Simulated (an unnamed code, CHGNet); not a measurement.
Elastic constant C12 of zinc-blende AlSb: levels of theory against measurement

Reference value: 43.4 GPa (measured, temperature not stated, no zero-point or thermal correction; as tabulated in Oses et al. (2018), arXiv:1811.08464).

**Question.** What do CHGNet 0.3.0, LDA, PBE, PBE-D3(BJ), r²SCAN, B3LYP (VWN-RPA form), Hartree–Fock give, and how far is each from the reference?

**Answer.** 
```tsv
level (code)	value (GPa)	cell (Å³/atom)	difference (%)
CHGNet 0.3.0	53.3	29.91	+23
LDA (unnamed code)	42.5	28.47	-2.1
PBE (unnamed code)	35.7	30.15	-17.7
PBE-D3(BJ) (unnamed code)	40.9	29.06	-5.8
r²SCAN (unnamed code)	40.5	29.46	-6.7
B3LYP (VWN-RPA form) (unnamed code)	34.2	30.36	-21
Hartree–Fock (unnamed code)	40.1	30.44	-7.6
```

The reference's temperature isn't stated, so close values are not ranked against it.

The reference isn't brought to a static lattice, while the calculations are for one, so the differences are not the levels' errors alone.  PBE-D3(BJ): the dispersion coefficients are held fixed in the derivatives. Each level is taken at its own relaxed cell. Cutoffs and k meshes differ between the levels. The unnamed code's density-functional and Hartree–Fock values are scalar-relativistic unless marked +SOC, with PAW data made under PBE.

Machine-learned potentials (CHGNet 0.3.0) are trained on DFT data: a solid inside that data is no test of them.

Differences are worked out from the printed values.

The unnamed code is a program for electronic structure.
